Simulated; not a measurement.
Problem. Te2Pt in space group P-3m1 (No. 164; Te on 2d, Pt on 1a) is relaxed with DFT-LDA with PAW potentials. What lattice parameters of the conventional cell result?

Solution. a = 4.020 Å, c = 5.091 Å.

Problem. Give the free coordinates with the occupied sites.

Solution. In one choice of origin and axes:

```tsv
atom	site	symmetry	x	y	z
Te	2d	3m.	0.3333	0.6667	0.2633
Pt	1a	-3m.	0.0000	0.0000	0.0000
```

Problem. Is it a metal or does it have a gap at this level?

Solution. No gap at this level.

Measured, for comparison: a (Å) 4.026 [temperature not stated; as given in arXiv:2312.15371] against 4.020; c (Å) 5.221 [temperature not stated; as given in arXiv:2312.15371] against 5.091. The calculation is for a static lattice.

The LDA relaxation kept the symmetry of its start; of distortions, only those at the zone centre were tested. The run is not spin-polarised. A crystal of weakly bound layers computed without a dispersion correction: the cell and the soft elastic constants depend strongly on that. Scalar-relativistic: spin–orbit coupling is off unless named, which matters more the heavier the elements.

Potentials: the later of the program's two PAW sets.
